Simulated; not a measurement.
# C₂H₃FN₂: single points with varied inputs, part 2 of 2

Gaussian basis; the settings change from run to run. Earlier steps stand in the parts before.

### 7 B97/cc-pVTZ-DK

This run has atoms shaken by 0.08 Å, a point charge of 1.00 e beside it, high accuracy.

Contents of in.yaml:

```yaml
crystal:
  periodic: [false, false, false]
  atoms:
    - {symbol: F, position_ang: [-1.809641, -1.332087, -0.271588]}
    - {symbol: C, position_ang: [-0.849521, -0.659190, -0.206634]}
    - {symbol: N, position_ang: [0.286175, -1.070224, 0.616380]}
    - {symbol: C, position_ang: [0.683404, 0.337531, 0.324494]}
    - {symbol: N, position_ang: [-0.536815, 0.609547, -0.228593]}
    - {symbol: H, position_ang: [1.138998, 1.038438, 1.299190]}
    - {symbol: H, position_ang: [1.609614, 0.323097, -0.448241]}
    - {symbol: H, position_ang: [-0.545275, 0.901716, -1.105934]}
basis:
  gaussian: {orbitals: cc-pVTZ-DK, point_charges: [{charge: 1.00, position_ang: [6.010, -0.592, 0.347]}]}
hamiltonian: {xc: {name: B97}}
accuracy: high
```

Command:

```bash
dft run in.yaml --threads 2 --pin off --events-out ev --progress --plain --max-ram 4352MiB
```

Output:

```text
Functional definition: B97
  name "B97"
  cite "Becke, J. Chem. Phys. 107, 8554 (1997) doi:10.1063/1.475007"
  parameter cx = 0.1943
  parameter cx0 = 0.8094
  parameter cx1 = 0.5073
  parameter cx2 = 0.7481
  parameter css0 = 0.1737
  parameter css1 = 2.3487
  parameter css2 = -2.4868
  parameter cos0 = 0.9454
  parameter cos1 = 0.7471
  parameter cos2 = -4.5961
  exchange = spin_sum(e_x_unif_s*poly(b97_u_x, cx0, cx1, cx2)) + cx*exact_x
  correlation = spin_sum(e_c_pw_same_spin*poly(b97_u_same, css0, css1, css2))
      + integral(e_c_pw_opposite_spin*poly(b97_u_opposite, cos0, cos1, cos2))
3453 factors; integrals over basis functions are off by at most 3.2e-9 eV
mean field evaluation 1: about -7811.1837 eV, gradient 6.6e1 eV
mean field evaluation 2: about -7785.2636 eV, gradient 1.2e2 eV
mean field evaluation 4: about -7819.7501 eV, gradient 9.7e0 eV
mean field evaluation 8: about -7820.1249 eV, gradient 1.1e0 eV
mean field evaluation 16: about -7820.1274 eV, gradient 4.6e-4 eV
mean field -7820.12743532 eV, -287.3843825751 hartree, gradient 2.4e-8 eV, S^2 0.000000; 0 other end points of the search recorded, 0 dependent functions left out
reference -7820.12743717 eV, -287.3843826433 hartree; 19, 19 occupied and 173, 173 virtual orbitals, 3453 factors
Total energy: -7820.12743717 eV, -287.3843826433 hartree
Relativity: scalar
```

Wall time 23 s (2 threads of Arm Neoverse V2, shared host); peak memory 1.2 GiB.

### 8 r2SCANh/aug-cc-pVDZ

Options: atoms shaken by 0.08 Å, the search for lower states set to off.

Contents of in.yaml:

```yaml
crystal:
  periodic: [false, false, false]
  atoms:
    - {symbol: F, position_ang: [-1.804818, -1.433367, -0.169592]}
    - {symbol: C, position_ang: [-0.884864, -0.799108, 0.053166]}
    - {symbol: N, position_ang: [0.363298, -1.097223, 0.473678]}
    - {symbol: C, position_ang: [0.862620, 0.223198, 0.236250]}
    - {symbol: N, position_ang: [-0.591383, 0.574512, -0.348618]}
    - {symbol: H, position_ang: [1.074286, 0.843708, 1.106807]}
    - {symbol: H, position_ang: [1.578964, 0.295712, -0.472367]}
    - {symbol: H, position_ang: [-0.672743, 0.889566, -1.335355]}
basis:
  gaussian: {orbitals: aug-cc-pVDZ}
hamiltonian: {xc: {name: r2SCANh}}
scf: {lower_state_search: off}
output: {forces: true}
```

Same command.

Output:

```text
Functional definition: r2SCANh
  name "r2SCANh"
  cite "Bursch, Neugebauer, Ehlert & Grimme, J. Chem. Phys. 156, 134105 (2022) doi:10.1063/5.0086040"
  cite "Furness, Kaplan, Ning, Perdew & Sun, J. Phys. Chem. Lett. 11, 8208 (2020) doi:10.1021/acs.jpclett.0c02405"
  cite "Furness, Kaplan, Ning, Perdew & Sun, J. Phys. Chem. Lett. 11, 9248 (2020) doi:10.1021/acs.jpclett.0c03077"
  parent r2scan
  parameter a = 0.1
  parameter k0 = 0.174
  parameter k1 = 0.065
  parameter a1 = 4.9479
  exchange = (1 - a)*r2scan_x(k0 = k0, k1 = k1, a1 = a1) + a*exact_x
  correlation = r2scan_c
these checks for a lower state are left out or cut short: stability, starts, cluster_reference, orbital_swaps, neighbouring_geometries, increment
1398 factors; integrals over basis functions are off by at most 6.6e-4 eV
mean field evaluation 1: about -7803.5291 eV, gradient 6.5e1 eV
mean field evaluation 2: about -7777.6492 eV, gradient 1.2e2 eV
mean field evaluation 4: about -7812.6163 eV, gradient 1.2e1 eV
mean field evaluation 8: about -7812.9403 eV, gradient 6.5e-1 eV
mean field evaluation 16: about -7812.9411 eV, gradient 1.3e-4 eV
mean field -7812.94114489 eV, -287.1202912728 hartree, gradient 4.8e-6 eV, S^2 0.000000; 0 other end points of the search recorded, 0 dependent functions left out
the calculation of the forces begins
reference -7812.94116795 eV, -287.1202921205 hartree; 19, 19 occupied and 123, 123 virtual orbitals, 1398 factors
Total energy: -7812.94116795 eV, -287.1202921205 hartree
Atom 0 at    -1.804818    -1.433367    -0.169592 Å, force   -10.378930    -6.829219    -1.941232 eV/Å
Atom 1 at    -0.884864    -0.799108     0.053166 Å, force    15.719376     8.801965     0.888514 eV/Å
Atom 2 at     0.363298    -1.097223     0.473678 Å, force    -2.460069    -1.939256     1.288564 eV/Å
Atom 3 at     0.862620     0.223198     0.236250 Å, force    -5.563236     0.300064     0.715165 eV/Å
Atom 4 at    -0.591383     0.574512    -0.348618 Å, force     0.184080     0.066698     0.715252 eV/Å
Atom 5 at     1.074286     0.843708     1.106807 Å, force    -0.013799    -0.033235     0.251537 eV/Å
Atom 6 at     1.578964     0.295712    -0.472367 Å, force     2.591678     0.133227    -2.674213 eV/Å
Atom 7 at    -0.672743     0.889566    -1.335355 Å, force    -0.079100    -0.500243     0.756413 eV/Å
Dipole moment:    -0.099242     0.303233    -0.392989 e Å
Checks for a lower state left out: stability, starts, cluster_reference, orbital_swaps, neighbouring_geometries, increment
```

Run time: 3.5 s. Hardware: 2 threads of Arm Neoverse V2, shared host; peak memory 0.31 GiB.

Largest force 18.038 eV/Å, dipole 2.43 D.

### 9 CAM-B3LYP/ANO-RCC-VTZP

Set apart from the defaults: multiplicity 3, a point charge of 1.00 e beside it.

Contents of in.yaml:

```yaml
crystal:
  periodic: [false, false, false]
  atoms:
    - {symbol: F, position_ang: [-1.825753, -1.364275, -0.241631]}
    - {symbol: C, position_ang: [-0.732397, -0.701885, 0.017403]}
    - {symbol: N, position_ang: [0.323841, -1.068136, 0.626499]}
    - {symbol: C, position_ang: [0.805801, 0.295068, 0.299625]}
    - {symbol: N, position_ang: [-0.530327, 0.631418, -0.271747]}
    - {symbol: H, position_ang: [1.051376, 0.894959, 1.175787]}
    - {symbol: H, position_ang: [1.611346, 0.296519, -0.435107]}
    - {symbol: H, position_ang: [-0.611687, 0.959132, -1.226627]}
basis:
  gaussian: {orbitals: ANO-RCC-VTZP, point_charges: [{charge: 1.00, position_ang: [6.231, -0.087, 0.872]}]}
magnetization: {spin_polarized: true, initial_magnetization: 2}
hamiltonian: {xc: {name: CAM-B3LYP}}
output: {forces: true}
```

Same command.

Output:

```text
Functional definition: CAM-B3LYP
  name "CAM-B3LYP"
  cite "Yanai, Tew & Handy, Chem. Phys. Lett. 393, 51 (2004) doi:10.1016/j.cplett.2004.06.011"
  cite "Iikura, Tsuneda, Yanai & Hirao, J. Chem. Phys. 115, 3540 (2001) doi:10.1063/1.1383587"
  cite "Becke, Phys. Rev. A 38, 3098 (1988) doi:10.1103/PhysRevA.38.3098"
  cite "Lee, Yang & Parr, Phys. Rev. B 37, 785 (1988) doi:10.1103/PhysRevB.37.785"
  cite "Vosko, Wilk & Nusair, Can. J. Phys. 58, 1200 (1980) doi:10.1139/p80-159"
  parameter alpha = 0.19
  parameter beta = 0.46
  parameter omega = 0.33/bohr
  parameter ac = 0.81
  # Exact exchange under (alpha + beta erf(omega r))/r, Becke's under what is left of 1/r.
  exchange = (1 - alpha - beta)*b88_x + beta*b88_x_sr(omega) + alpha*exact_x + beta*exact_x_lr(omega)
  correlation = (1 - ac)*vwn5_c + ac*lyp_c
1270 factors; their error is unknown
343 factors; integrals over basis functions are off by at most 1.9e-5 eV
mean field evaluation 1: about -7814.5236 eV, gradient 3.0e1 eV
mean field evaluation 2: about -7815.6126 eV, gradient 2.6e1 eV
mean field evaluation 4: about -7818.0791 eV, gradient 1.6e0 eV
mean field evaluation 8: about -7818.0961 eV, gradient 2.4e-1 eV
mean field evaluation 16: about -7818.0942 eV, gradient 6.5e-3 eV
mean field evaluation 32: about -7817.8861 eV, gradient 1.3e0 eV
mean field -7818.09422253 eV, -287.3096633834 hartree, gradient 9.8e-6 eV, S^2 2.008274; 4 other end points of the search recorded, 0 dependent functions left out
the calculation of the forces begins
reference -7818.09436863 eV, -287.3096687525 hartree; 20, 18 occupied and 172, 174 virtual orbitals, 1270 factors
Total energy: -7818.09436863 eV, -287.3096687525 hartree
Relativity: scalar
Atom 0 at    -1.825753    -1.364275    -0.241631 Å, force    -1.110596    -0.846090     0.246796 eV/Å
Atom 1 at    -0.732397    -0.701885     0.017403 Å, force    -8.802645     2.692242    -5.388039 eV/Å
Atom 2 at     0.323841    -1.068136     0.626499 Å, force     8.835826    -2.271568     4.504127 eV/Å
Atom 3 at     0.805801     0.295068     0.299625 Å, force     0.358872     0.553011     0.626741 eV/Å
Atom 4 at    -0.530327     0.631418    -0.271747 Å, force     0.441752    -0.224497     0.236619 eV/Å
Atom 5 at     1.051376     0.894959     1.175787 Å, force     0.078137    -0.029395    -0.057992 eV/Å
Atom 6 at     1.611346     0.296519    -0.435107 Å, force     0.158427    -0.115781     0.058919 eV/Å
Atom 7 at    -0.611687     0.959132    -1.226627 Å, force     0.028055     0.279074    -0.246277 eV/Å
Dipole moment:     0.174785     0.555122    -0.293250 e Å
```

Run time: 21 s. Hardware: 2 threads of Arm Neoverse V2, shared host; peak memory 0.77 GiB.

Largest force 10.666 eV/Å, dipole 3.13 D, ⟨S²⟩ 2.008.

### 10 PBEsol/def2-TZVP

Options: charge -1, multiplicity 2, restricted open-shell orbitals, D3(BJ) with three-body dispersion, high accuracy, the search for lower states set to light.

Edit in.yaml of step 9 so:

```diff
@@ -12,5 +12,7 @@
 basis:
-  gaussian: {orbitals: ANO-RCC-VTZP, point_charges: [{charge: 1.00, position_ang: [6.231, -0.087, 0.872]}]}
-magnetization: {spin_polarized: true, initial_magnetization: 2}
-hamiltonian: {xc: {name: CAM-B3LYP}}
-output: {forces: true}
+  gaussian: {orbitals: def2-TZVP}
+total_charge: -1
+magnetization: {spin_polarized: false, initial_magnetization: 1}
+hamiltonian: {xc: {name: PBEsol}, dispersion: d3bjatm}
+accuracy: high
+scf: {lower_state_search: light}
```

Launched as before.

Output:

```text
Functional definition: PBEsol
  name "PBEsol"
  cite "Perdew et al., Phys. Rev. Lett. 100, 136406 (2008) doi:10.1103/PhysRevLett.100.136406"
  cite "Perdew, Burke & Ernzerhof, Phys. Rev. Lett. 77, 3865 (1996) doi:10.1103/PhysRevLett.77.3865"
  parent pbesol
  exchange = pbesol_x
  correlation = pbesol_c
3112 factors; integrals over basis functions are off by at most 3.8e-9 eV
mean field evaluation 1: about -7774.0002 eV, gradient 6.4e1 eV
mean field evaluation 2: about -7773.9891 eV, gradient 6.4e1 eV
mean field evaluation 4: about -7781.7276 eV, gradient 2.1e1 eV
mean field evaluation 8: about -7781.8325 eV, gradient 1.2e1 eV
mean field evaluation 16: about -7782.6906 eV, gradient 8.1e-2 eV
mean field evaluation 32: about -7781.3188 eV, gradient 9.5e0 eV
mean field evaluation 64: about -7781.0936 eV, gradient 7.1e0 eV
mean field -7782.69079493 eV, -286.0086114165 hartree, gradient 8.6e-8 eV, S^2 0.750000; 10 other end points of the search recorded, 0 dependent functions left out
reference -7782.69079838 eV, -286.0086115432 hartree; 20, 19 occupied and 153, 154 virtual orbitals, 3112 factors
Total energy: -7782.73405884 eV, -286.0102013356 hartree
```

Wall time 21 s (2 threads of Arm Neoverse V2, shared host); peak memory 0.83 GiB.

### 11 The runs in one table

```csv
level,charge,multiplicity,geometry,functions,energy (eV),time
SPW92/def2-mTZVP,0,1,"relaxed, point charge",104,-7760.567,1.1 s
wPBEh/STO-3G,0,1,scaled,28,-7704.549,0.65 s
CAM-B3LYP/cc-pVTZ,0,1,relaxed,192,-7817.836,2 s
B3LYP/6-31G*,1,2,relaxed,81,-7807.895,2.8 s
revPBE/def2-SVPD,-1,2,relaxed,127,-7808.942,12 s
B97/cc-pVTZ-DK,0,1,"shaken, point charge",192,-7820.127,23 s
r2SCANh/aug-cc-pVDZ,0,1,shaken,142,-7812.941,3.5 s
CAM-B3LYP/ANO-RCC-VTZP,0,3,"relaxed, point charge",192,-7818.094,21 s
PBEsol/def2-TZVP,-1,2,relaxed,173,-7782.734,21 s
```

### 12 Summary of results

This closing draws on all 2 parts.

```
quantity                 value
    runs                     9
quickest  wPBEh/STO-3G, 0.65 s
 slowest  B97/cc-pVTZ-DK, 23 s
```

**Reading.** The runs differ in state or geometry as well as level, so their energies can't be set against each other. B97/cc-pVTZ-DK took 35 times as long as wPBEh/STO-3G. The jobs differ in tasks and options as well as level.
